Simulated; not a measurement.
# SiPH3 (quintet): trial inputs and their diagnosis

4 inputs are run for SiPH3 (quintet) as typed; the log has to tell whether the result can be used and what must change.

The runs use an electronic-structure code, Gaussian basis; the settings change from run to run.

17 further runs of the same task are left out: 8 that didn't finish, 9 set aside as unsound or not needed. Runs told in other sessions of the task aren't counted.

**1. The system**

The geometry is a PBE0/def2-TZVP stationary point (not a proven minimum) of the parent state, kept for this charge and spin.

5 atoms, charge 0, spin multiplicity 5.

Atoms are counted from 1 here; the program's logs count them from 0.

Bond lengths: Si1–P2 2.245 Å, Si1–H3 1.494 Å, Si1–H4 1.494 Å, P2–H5 1.424 Å. Angles: P2–Si1–H3 109.9°, P2–Si1–H4 109.9°, H3–Si1–H4 107.8°, Si1–P2–H5 95.3°.

**2. Input 1**

File in.yaml:

```yaml
crystal:
  periodic: [false, false, false]
  atoms:
    - {symbol: Si, position_ang: [-0.115193, 0.000000, 1.136422]}
    - {symbol: P, position_ang: [0.110612, 0.000000, -1.097420]}
    - {symbol: H, position_ang: [0.548626, -1.206414, 1.714912]}
    - {symbol: H, position_ang: [0.548640, 1.206407, 1.714913]}
    - {symbol: H, position_ang: [-1.286574, 0.000008, -1.371929]}
basis:
  gaussian: {orbitals: 6-31G}
magnetization: {spin_polarized: false, initial_magnetization: 4}
correlation: {method: mp2, frozen_orbitals: {Si: 0}}
```

On the command line:

```console
dft run in.yaml --threads 1 --pin off --events-out ev --progress --plain --max-ram 2393MiB
```

The log of the run:

```text
Functional definition: HF
  name "HF"
  cite "Fock, Z. Phys. 61, 126 (1930) doi:10.1007/BF01340294"
  parent pbe
  exchange = exact_x
  correlation = 0
Error: "frozen_orbitals" has no count for P
```

Wall time 0.03 s (1 thread of Arm Neoverse V2, shared host).

**Diagnosis.** The run was refused. The frozen-orbital counts are incomplete or too large. Fix: leave frozen_orbitals out, or give each element a count that its core has.

**3. Input 2**

File in.yaml:

```yaml
crystal:
  periodic: [false, false, false]
  atoms:
    - {symbol: Si, position_ang: [-0.115193, 0.000000, 1.136422]}
    - {symbol: P, position_ang: [0.110612, 0.000000, -1.097420]}
    - {symbol: H, position_ang: [0.548626, -1.206414, 1.714912]}
    - {symbol: H, position_ang: [0.548640, 1.206407, 1.714913]}
    - {symbol: H, position_ang: [-1.286574, 0.000008, -1.371929]}
basis:
  gaussian: {orbitals: cc-pVDZ}
magnetization: {spin_polarized: false, initial_magnetization: 4}
correlation: {method: ccsd_t, frozen_orbitals: {Si: 0}}
scf: {lower_state_search: off}
```

Launched as before.

The log of the run:

```text
Functional definition: HF
  name "HF"
  cite "Fock, Z. Phys. 61, 126 (1930) doi:10.1007/BF01340294"
  parent pbe
  exchange = exact_x
  correlation = 0
these checks for a lower state are left out or cut short: stability, starts, cluster_reference, orbital_swaps, neighbouring_geometries, increment
Error: "frozen_orbitals" has no count for P
```

Run time: 0.03 s. Hardware: 1 thread of Arm Neoverse V2, shared host.

What is wrong: The run was refused. The frozen-orbital counts are incomplete or too large. Cure: leave frozen_orbitals out, or give each element a count that its core has.

**4. Input 3**

File in.yaml:

```yaml
crystal:
  periodic: [false, false, false]
  atoms:
    - {symbol: Si, position_ang: [-0.115193, 0.000000, 1.136422]}
    - {symbol: P, position_ang: [0.110612, 0.000000, -1.097420]}
    - {symbol: H, position_ang: [0.548626, -1.206414, 1.714912]}
    - {symbol: H, position_ang: [0.548640, 1.206407, 1.714913]}
    - {symbol: H, position_ang: [-1.286574, 0.000008, -1.371929]}
basis:
  gaussian: {orbitals: 6-31G}
magnetization: {spin_polarized: true, initial_magnetization: 4}
correlation: {method: ccsd, electrons: all}
charge: 1
```

The command is unchanged.

The log of the run:

```text
Error: YAML parse error: error: line 13 column 1: unknown field `charge`, expected one of crystal, accuracy, basis, kpoints, hamiltonian, magnetization, projection, total_charge, correlation, batch, efield, external_charges, scf, relax, neb, saddle, md, ramp, phonons, dielectric, real_time, elastic, magnetic_configurations, gw, evaluate, workflow, output, checkpoint, execution
  --> <input>:13:1
   |
11 | magnetization: {spin_polarized: true, initial_magnetization: 4}
12 | correlation: {method: ccsd, electrons: all}
13 | charge: 1
   | ^ unknown field `charge`, expected one of crystal, accuracy, basis, kpoints, hamiltonian, magnetization, projection, total_charge, correlation, batch, efield, external_charges, scf, relax, neb, saddle, md, ramp, phonons, dielectric, real_time, elastic, magnetic_configurations, gw, evaluate, workflow, output, checkpoint, execution
```

It took 0.03 s on 1 thread of Arm Neoverse V2, shared host.

What is wrong: The run was refused. The input holds a key that the program doesn't read here. 

**5. Input 4**

File in.yaml:

```yaml
crystal:
  periodic: [false, false, false]
  atoms:
    - {symbol: Si, position_ang: [-0.217680, 0.000000, 2.147497]}
    - {symbol: P, position_ang: [0.209023, 0.000000, -2.073795]}
    - {symbol: H, position_ang: [1.036739, -2.279761, 3.240669]}
    - {symbol: H, position_ang: [1.036765, 2.279747, 3.240671]}
    - {symbol: H, position_ang: [-2.431239, 0.000015, -2.592534]}
basis:
  gaussian: {orbitals: 6-31G}
magnetization: {spin_polarized: false, initial_magnetization: 4}
correlation: {method: ccsdt, electrons: outside_noble_gas}
accuracy: high
scf: {lower_state_search: off}
```

Same command.

The log of the run:

```text
Functional definition: HF
  name "HF"
  cite "Fock, Z. Phys. 61, 126 (1930) doi:10.1007/BF01340294"
  parent pbe
  exchange = exact_x
  correlation = 0
these checks for a lower state are left out or cut short: stability, starts, cluster_reference, orbital_swaps, neighbouring_geometries, increment
657 factors; integrals over basis functions are off by at most 7.0e-9 eV
mean field evaluation 1: about -17160.9040 eV, gradient 1.3e1 eV
mean field evaluation 2: about -17160.9076 eV, gradient 1.3e1 eV
mean field evaluation 4: about -17161.8098 eV, gradient 1.1e1 eV
mean field evaluation 8: about -17162.6494 eV, gradient 7.4e0 eV
mean field evaluation 16: about -17167.1175 eV, gradient 1.6e-2 eV
mean field -17167.11481845 eV, -630.8798332897 hartree, gradient 3.9e-8 eV, S^2 6.000000; 0 other end points of the search recorded, 0 dependent functions left out
10 core orbitals not correlated: weight in the atoms' cores, before any rotation towards them, 1.000 or more for the frozen orbitals, at most 0.000 for the correlated occupied ones
reference -17167.11481845 eV, -630.8798332897 hartree; 8, 4 occupied and 14, 18 virtual orbitals, 657 factors
second order -2.76927298 eV of doubles, -0.03605184 eV of singles
cycle   1  -3.42350610 eV  change    -1.1e0 eV  update   1.7e-1
cycle   2  -4.04264231 eV  change   -6.2e-1 eV  update   1.2e-1
cycle   3  -4.43726667 eV  change   -3.9e-1 eV  update   8.9e-2
cycle   4  -4.70094562 eV  change   -2.6e-1 eV  update   6.9e-2
cycle   5  -4.88198272 eV  change   -1.8e-1 eV  update   5.4e-2
cycle   6  -5.36217060 eV  change   -4.8e-1 eV  update   4.4e-2
cycle   7  -5.16935134 eV  change    1.9e-1 eV  update   2.3e-2
cycle   8  -5.27906985 eV  change   -1.1e-1 eV  update   1.9e-2
cycle   9  -5.42106543 eV  change   -1.4e-1 eV  update   1.1e-2
cycle  10  -5.40611000 eV  change    1.5e-2 eV  update   8.3e-3
cycle  11  -5.41109470 eV  change   -5.0e-3 eV  update   7.2e-3
cycle  12  -5.44163993 eV  change   -3.1e-2 eV  update   6.5e-3
cycle  13  -5.42583358 eV  change    1.6e-2 eV  update   6.4e-3
cycle  14  -5.40465466 eV  change    2.1e-2 eV  update   4.8e-3
cycle  15  -5.40921195 eV  change   -4.6e-3 eV  update   4.3e-3
cycle  16  -5.41452702 eV  change   -5.3e-3 eV  update   4.0e-3
cycle  17  -5.42993169 eV  change   -1.5e-2 eV  update   3.6e-3
cycle  18  -5.43227915 eV  change   -2.3e-3 eV  update   3.2e-3
cycle  19  -5.43205437 eV  change    2.2e-4 eV  update   3.1e-3
cycle  20  -5.43293933 eV  change   -8.8e-4 eV  update   2.9e-3
cycle  21  -5.44020032 eV  change   -7.3e-3 eV  update   2.8e-3
cycle  22  -5.43880063 eV  change    1.4e-3 eV  update   2.5e-3
cycle  23  -5.43870391 eV  change    9.7e-5 eV  update   2.5e-3
cycle  24  -5.43980932 eV  change   -1.1e-3 eV  update   2.3e-3
cycle  25  -5.44214385 eV  change   -2.3e-3 eV  update   2.0e-3
cycle  26  -5.44390956 eV  change   -1.8e-3 eV  update   1.8e-3
cycle  27  -5.44414853 eV  change   -2.4e-4 eV  update   1.7e-3
cycle  28  -5.44468374 eV  change   -5.4e-4 eV  update   1.5e-3
cycle  29  -5.44522562 eV  change   -5.4e-4 eV  update   1.3e-3
cycle  30  -5.44717141 eV  change   -1.9e-3 eV  update   1.1e-3
cycle  31  -5.44921279 eV  change   -2.0e-3 eV  update   8.7e-4
cycle  32  -5.45019421 eV  change   -9.8e-4 eV  update   6.9e-4
cycle  33  -5.45064498 eV  change   -4.5e-4 eV  update   5.7e-4
cycle  34  -5.45044536 eV  change    2.0e-4 eV  update   4.6e-4
cycle  35  -5.45036369 eV  change    8.2e-5 eV  update   3.4e-4
cycle  36  -5.45056771 eV  change   -2.0e-4 eV  update   2.9e-4
cycle  37  -5.45102241 eV  change   -4.5e-4 eV  update   2.5e-4
cycle  38  -5.45174283 eV  change   -7.2e-4 eV  update   2.1e-4
cycle  39  -5.45208190 eV  change   -3.4e-4 eV  update   1.5e-4
cycle  40  -5.45221101 eV  change   -1.3e-4 eV  update   1.2e-4
cycle  41  -5.45230479 eV  change   -9.4e-5 eV  update   9.6e-5
cycle  42  -5.45239884 eV  change   -9.4e-5 eV  update   8.1e-5
cycle  43  -5.45253329 eV  change   -1.3e-4 eV  update   7.1e-5
cycle  44  -5.45262018 eV  change   -8.7e-5 eV  update   6.0e-5
cycle  45  -5.45263893 eV  change   -1.9e-5 eV  update   4.8e-5
cycle  46  -5.45260257 eV  change    3.6e-5 eV  update   3.9e-5
cycle  47  -5.45256244 eV  change    4.0e-5 eV  update   2.9e-5
cycle  48  -5.45253975 eV  change    2.3e-5 eV  update   2.4e-5
cycle  49  -5.45254000 eV  change   -2.5e-7 eV  update   2.0e-5
cycle  50  -5.45255408 eV  change   -1.4e-5 eV  update   1.7e-5
cycle  51  -5.45256888 eV  change   -1.5e-5 eV  update   1.4e-5
cycle  52  -5.45257375 eV  change   -4.9e-6 eV  update   1.2e-5
cycle  53  -5.45257010 eV  change    3.6e-6 eV  update   1.0e-5
cycle  54  -5.45256381 eV  change    6.3e-6 eV  update   9.2e-6
cycle  55  -5.45255555 eV  change    8.3e-6 eV  update   8.4e-6
cycle  56  -5.45255059 eV  change    5.0e-6 eV  update   7.4e-6
cycle  57  -5.45254756 eV  change    3.0e-6 eV  update   6.5e-6
cycle  58  -5.45254558 eV  change    2.0e-6 eV  update   5.6e-6
cycle  59  -5.45254230 eV  change    3.3e-6 eV  update   4.8e-6
cycle  60  -5.45253897 eV  change    3.3e-6 eV  update   4.2e-6
cycle  61  -5.45253540 eV  change    3.6e-6 eV  update   3.7e-6
cycle  62  -5.45253422 eV  change    1.2e-6 eV  update   3.3e-6
cycle  63  -5.45253559 eV  change   -1.4e-6 eV  update   3.0e-6
cycle  64  -5.45253773 eV  change   -2.1e-6 eV  update   2.5e-6
cycle  65  -5.45253998 eV  change   -2.3e-6 eV  update   2.2e-6
cycle  66  -5.45254107 eV  change   -1.1e-6 eV  update   1.9e-6
cycle  67  -5.45254096 eV  change    1.1e-7 eV  update   1.6e-6
cycle  68  -5.45254041 eV  change    5.6e-7 eV  update   1.4e-6
cycle  69  -5.45253996 eV  change    4.4e-7 eV  update   1.2e-6
cycle  70  -5.45253987 eV  change    9.7e-8 eV  update   1.1e-6
cycle  71  -5.45254002 eV  change   -1.5e-7 eV  update   9.3e-7
cycle  72  -5.45254015 eV  change   -1.3e-7 eV  update   8.4e-7
cycle  73  -5.45254005 eV  change    9.9e-8 eV  update   7.8e-7
cycle  74  -5.45253969 eV  change    3.6e-7 eV  update   7.2e-7
cycle  75  -5.45253930 eV  change    3.9e-7 eV  update   6.6e-7
cycle  76  -5.45253910 eV  change    2.0e-7 eV  update   5.8e-7
cycle  77  -5.45253921 eV  change   -1.0e-7 eV  update   5.4e-7
cycle  78  -5.45253955 eV  change   -3.5e-7 eV  update   5.2e-7
cycle  79  -5.45253997 eV  change   -4.1e-7 eV  update   5.2e-7
cycle  80  -5.45254016 eV  change   -2.0e-7 eV  update   4.6e-7
cycle  81  -5.45254021 eV  change   -4.8e-8 eV  update   3.9e-7
cycle  82  -5.45254014 eV  change    7.2e-8 eV  update   3.4e-7
cycle  83  -5.45254008 eV  change    5.8e-8 eV  update   3.2e-7
cycle  84  -5.45254007 eV  change    6.3e-9 eV  update   3.0e-7
cycle  85  -5.45254010 eV  change   -2.3e-8 eV  update   2.8e-7
cycle  86  -5.45254010 eV  change   -1.6e-9 eV  update   2.5e-7
cycle  87  -5.45254002 eV  change    8.2e-8 eV  update   2.1e-7
cycle  88  -5.45253988 eV  change    1.3e-7 eV  update   2.0e-7
cycle  89  -5.45253973 eV  change    1.5e-7 eV  update   2.2e-7
cycle  90  -5.45253967 eV  change    6.2e-8 eV  update   2.1e-7
cycle  91  -5.45253965 eV  change    1.3e-8 eV  update   1.5e-7
cycle  92  -5.45253968 eV  change   -3.2e-8 eV  update   1.0e-7
cycle  93  -5.45253972 eV  change   -3.9e-8 eV  update   1.0e-7
cycle  94  -5.45253976 eV  change   -3.9e-8 eV  update   1.0e-7
cycle  95  -5.45253980 eV  change   -3.4e-8 eV  update   1.1e-7
cycle  96  -5.45253982 eV  change   -2.4e-8 eV  update   8.6e-8
cycle  97  -5.45253985 eV  change   -2.7e-8 eV  update   7.8e-8
cycle  98  -5.45253988 eV  change   -3.3e-8 eV  update   7.6e-8
cycle  99  -5.45253992 eV  change   -4.2e-8 eV  update   8.9e-8
cycle 100  -5.45253995 eV  change   -2.8e-8 eV  update   1.0e-7
cycle 101  -5.45253997 eV  change   -1.8e-8 eV  update   1.0e-7
cycle 102  -5.45253996 eV  change    3.3e-9 eV  update   5.5e-8
cycle 103  -5.45253995 eV  change    1.0e-8 eV  update   3.7e-8
cycle 104  -5.45253994 eV  change    1.4e-8 eV  update   4.0e-8
cycle 105  -5.45253993 eV  change    1.2e-8 eV  update   5.0e-8
cycle 106  -5.45253992 eV  change    6.1e-9 eV  update   4.1e-8
cycle 107  -5.45253992 eV  change    2.5e-9 eV  update   3.8e-8
cycle 108  -5.45253992 eV  change    2.3e-9 eV  update   3.4e-8
cycle 109  -5.45253991 eV  change    3.5e-9 eV  update   4.9e-8
cycle 110  -5.45253991 eV  change    1.8e-9 eV  update   6.4e-8
cycle 111  -5.45253991 eV  change  -8.4e-11 eV  update   5.8e-8
cycle 112  -5.45253991 eV  change   -2.4e-9 eV  update   2.5e-8
cycle 113  -5.45253992 eV  change   -4.0e-9 eV  update   1.1e-8
cycle 114  -5.45253992 eV  change   -5.4e-9 eV  update   1.3e-8
cycle 115  -5.45253993 eV  change   -4.8e-9 eV  update   1.3e-8
cycle 116  -5.45253993 eV  change   -3.9e-9 eV  update   1.3e-8
cycle 117  -5.45253993 eV  change   -1.9e-9 eV  update   1.3e-8
cycle 118  -5.45253993 eV  change  -6.5e-10 eV  update   1.4e-8
cycle 119  -5.45253993 eV  change   2.1e-10 eV  update   1.5e-8
cycle 120  -5.45253993 eV  change   5.7e-10 eV  update   1.5e-8
cycle 121  -5.45253993 eV  change   5.8e-10 eV  update   1.6e-8
cycle 122  -5.45253993 eV  change   5.8e-10 eV  update   8.7e-9
cycle 123  -5.45253993 eV  change   9.4e-10 eV  update   6.0e-9
cycle 124  -5.45253993 eV  change    1.3e-9 eV  update   4.3e-9
cycle 125  -5.45253993 eV  change    1.4e-9 eV  update   4.3e-9
cycle 126  -5.45253993 eV  change    1.2e-9 eV  update   5.5e-9
cycle 127  -5.45253993 eV  change   1.6e-10 eV  update   4.8e-9
cycle 128  -5.45253993 eV  change  -6.7e-10 eV  update   4.7e-9
cycle 129  -5.45253993 eV  change   -1.3e-9 eV  update   4.8e-9
cycle 130  -5.45253993 eV  change   -1.1e-9 eV  update   4.5e-9
cycle 131  -5.45253993 eV  change  -8.1e-10 eV  update   4.4e-9
cycle 132  -5.45253993 eV  change  -6.0e-10 eV  update   3.5e-9
cycle 133  -5.45253993 eV  change  -6.4e-10 eV  update   3.3e-9
cycle 134  -5.45253993 eV  change  -5.7e-10 eV  update   1.9e-9
cycle 135  -5.45253993 eV  change  -4.6e-10 eV  update   1.5e-9
cycle 136  -5.45253993 eV  change  -3.8e-10 eV  update   1.7e-9
cycle 137  -5.45253993 eV  change  -5.8e-11 eV  update   1.8e-9
cycle 138  -5.45253993 eV  change   1.9e-10 eV  update   1.5e-9
cycle 139  -5.45253993 eV  change   3.4e-10 eV  update   1.3e-9
cycle 140  -5.45253993 eV  change   3.0e-10 eV  update   1.2e-9
cycle 141  -5.45253993 eV  change   2.0e-10 eV  update   1.3e-9
cycle 142  -5.45253993 eV  change   5.9e-11 eV  update   1.5e-9
cycle 143  -5.45253993 eV  change  -3.2e-11 eV  update   1.5e-9
cycle 144  -5.45253993 eV  change  -4.9e-11 eV  update   1.1e-9
cycle 145  -5.45253993 eV  change  -1.5e-11 eV  update  6.0e-10
cycle 146  -5.45253993 eV  change  -3.5e-12 eV  update  6.6e-10
cycle 147  -5.45253993 eV  change  -5.2e-11 eV  update  7.8e-10
WARN: these amplitudes may be one of several solutions (largest doubles amplitude 0.44, level shift 2.38 eV)
Total energy: -17172.56735838 eV, -631.0802104364 hartree
Checks for a lower state left out: stability, starts, cluster_reference, orbital_swaps, neighbouring_geometries, increment
```

Run time: 23 s. Hardware: 1 thread of Arm Neoverse V2, shared host.

Diagnosis: The run converged, which proves nothing about the input. The coordinates are scaled by the bohr-ångström factor. The shortest distance is 2.69 Å, against 1.42 Å in the geometry of step 1. Its energy belongs to another geometry. Cure: restore the coordinates in ångström.

**6. How the runs ended**

```
input                    level      ended                                                     cause    time
    1        MP2 on ROHF/6-31G    refused     the frozen-orbital counts are incomplete or too large  0.03 s
    2  CCSD(T) on ROHF/cc-pVDZ    refused     the frozen-orbital counts are incomplete or too large  0.03 s
    3        CCSD on UHF/6-31G    refused  the input holds a key that the program doesn't read here  0.03 s
    4      CCSDT on ROHF/6-31G  converged    the coordinates are scaled by the bohr-ångström factor    23 s
```

3 refused, 1 converged. The input that converges on a wrong geometry or spin is the dangerous one: no error points at it, so geometry and ⟨S²⟩ have to be checked.
